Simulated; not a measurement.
# C2H3FO: from a rough start to a minimum

The task is to find a stationary geometry of C2H3FO, check the end point by its vibrations and derive ideal-gas thermochemistry.

The runs use an electronic-structure code, Gaussian basis; RKS PBE0-D4/def2-TZVP.

Plan: relaxation at PBE0-D4/def2-TZVP; harmonic vibrations at the same level.

1 further run of the same task is left out (set aside as unsound or not needed).

## 1. Starting geometry

SMILES `CC(=O)F`, 7 atoms, charge 0, spin multiplicity 1.

Atoms are counted from 1 here; the program's logs count them from 0.

Bond lengths: C1–C2 1.485 Å, C1–H5 1.085 Å, C1–H6 1.089 Å, C1–H7 1.089 Å, C2–O3 1.178 Å, C2–F4 1.369 Å. Angles: C2–C1–H5 110.1°, C2–C1–H6 109.3°, C2–C1–H7 109.1°, H5–C1–H6 110.5°, H5–C1–H7 110.2°, H6–C1–H7 107.7°, C1–C2–O3 130.8°, C1–C2–F4 110.2°, O3–C2–F4 119.0°.

The start is a GFN2-xTB geometry.

## 2. Optimising with PBE0-D4/def2-TZVP

The input, in.yaml:

```yaml
crystal:
  periodic: [false, false, false]
  atoms:
    - {symbol: C, position_ang: [0.487480, 0.014070, 0.446580]}
    - {symbol: C, position_ang: [-0.696460, -0.034420, -0.448050]}
    - {symbol: O, position_ang: [-1.843570, -0.137060, -0.201820]}
    - {symbol: F, position_ang: [-0.304710, 0.066810, -1.755740]}
    - {symbol: H, position_ang: [0.179210, -0.110540, 1.479800]}
    - {symbol: H, position_ang: [1.186800, -0.769790, 0.161010]}
    - {symbol: H, position_ang: [0.991240, 0.970930, 0.318210]}
basis:
  gaussian: {orbitals: def2-TZVP}
hamiltonian: {xc: pbe0, dispersion: d4}
relax: {f_tol: 0.005, max_steps: 150}
```

Run with:

```bash
$ dft run in.yaml --threads 4 --pin off --events-out ev --progress --plain --max-ram 10444MiB
```

The runs that follow: Force constants and modes.

Before running them: what should the planned runs give, taken together? Wanted: point group; shift from the start; total energy; dispersion term; dipole moment; lowest, highest wavenumber; zero-point energy.

The runs gave:

```
                  quantity            value
               point group               Cs
                     steps                5
shift from the start (rms)          0.011 Å
              total energy    -6882.8321 eV
           dispersion term          -70 meV
             dipole moment           2.97 D
lowest, highest wavenumber   128, 3194 cm⁻¹
         zero-point energy    30.8 kcal/mol
       entropy at 298.15 K  281.8 J/(mol K)
```

The atoms moved 0.011 Å (rms) from the start; the bond that changed most is C2–F4, from 1.369 to 1.351 Å. All wavenumbers are real, so the end point is a minimum. The stiffest mode, 3194 cm⁻¹, is a C–H stretch. Harmonic hybrid wavenumbers usually lie a few per cent above measured fundamentals. The largest Mulliken charge, -0.36 e, sits on C1.

**Sources of the measured values.**

NIST CCCBDB Release 22 (SRD 101), experimental dipoles reports, for the gas of C2H3FO: dipole moment 2.96 D.

Wall-clock times with 7 atoms in the input: PBE0-D4/def2-TZVPP single point, 1.1 s; PBE0-D4/def2-TZVP relaxation, 11 s; PBE0-D4/def2-TZVP vibrational analysis, 36 s. They ran on 4 threads of Intel Xeon Platinum 8259CL. This isn't a like-for-like benchmark. The hosts were shared, so the times are rough. The program was a development build.
